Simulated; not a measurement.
# Antifluorite Mg2Si: how far can PBE be trusted?

Programs: an electronic-structure code.

| property | PBE | LDA | PBEsol | HSE06 | PBE0 | reference | PBE less reference |
|---|---|---|---|---|---|---|---|
| equilibrium lattice constant a (Å) | 6.365 | 6.260 | 6.326 | 6.337 | 6.333 | – | – |
| bulk modulus (GPa) | 54.0 | 59.0 | 56.0 | 58.0 | 58.6 | 55* (47.0–55.0) | not scored |
| cohesive energy (eV/atom) | 2.68 | 3.11 | 2.94 | 2.73 | 2.73 | – | – |
| band gap (eV), at the measured cell | 0.21 (indirect) | 0.16 | 0.13 | 0.57 | 1.16 | 0.77* | -0.56 eV |
| high-frequency dielectric constant | 15.4 | 15.5 | 15.5 | – | – | – | – |
| dielectric constant ε0 (ions relaxed) | 23.4 | 22.8 | 23.0 | – | – | – | – |
| elastic constant C11 (GPa) | 116 | 124 | 119 | 126 | 128 | 121* | -4.1 % |
| elastic constant C44 (GPa) | 44.9 | 49.1 | 46.4 | 48.8 | 49.4 | 46* | -2.4 % |
| polycrystal shear modulus (GPa) | 45.6 | 49.0 | 46.7 | 49.8 | 50.4 | – | – |
| enthalpy of formation (eV/atom) | -0.159 | -0.173 | -0.157 | -0.189 | -0.197 | -0.269* | not scored |
| direct gap at Γ (eV), at the measured cell | 1.89 | 1.74 | 1.82 | 2.50 | 3.11 | – | – |

PBE is well off the measurement for the band gap (-0.56 eV, at least halved by HSE06).  In between, or not called against an uncorrected reference: elastic constant C11 (-4.1 %), elastic constant C44 (-2.4 %). Where no measured value is used, PBE differs from HSE06 by +0.44 % in the lattice constant a; from HSE06 by -0.05 eV/atom in the cohesive energy; from PBEsol by -0.6 % in the high-frequency dielectric constant; from PBEsol by +1.7 % in the static dielectric constant; from HSE06 by -8.4 % in the Voigt–Reuss–Hill shear modulus; from HSE06 by -0.61 eV in the direct gap at Γ.

A star marks values at room or unstated temperature without corrections; heat and zero-point motion as a rule enlarge cells and lower moduli and gaps.

Called well off beyond 0.38 eV for the band gap (bounds picked here from the quality of each reference); against an uncorrected reference the elastic constant C11 is called beyond 10 % where a correction would as a rule widen the miss, else beyond 20 %; against an uncorrected reference the elastic constant C44 is called beyond 10 % where a correction would as a rule widen the miss, else beyond 20 %.

Not scored: bulk modulus (sources at odds), formation enthalpy (a value small against the doubts on it).

Brackets give the range of the sources taken for a reference, where it is wide.

Free atoms are spin-polarised, in the lowest state found; at levels without +SOC their spin–orbit coupling is left out.

Differences are worked out from the printed values.

The references are measured values: bulk modulus temperature unstated, band gap temperature unstated, elastic constant C11 temperature unstated, elastic constant C44 temperature unstated, formation enthalpy room temperature, unchecked.

Unless a row names a cell, each level is at its own relaxed cell.

Density-functional gaps are differences of (generalised) Kohn–Sham levels.

Caveats: exact exchange on metals is sensitive to the k mesh and can open a false gap (HSE06). The program's density-functional and Hartree–Fock values are scalar-relativistic unless marked +SOC, with PAW data made under PBE.

References as tabulated in Råsander and Moram (2015), arXiv:1505.02379; Ryu et al. (2019), arXiv:1905.06140; Wang et al. (2021), doi:10.1038/s41598-021-94550-5.
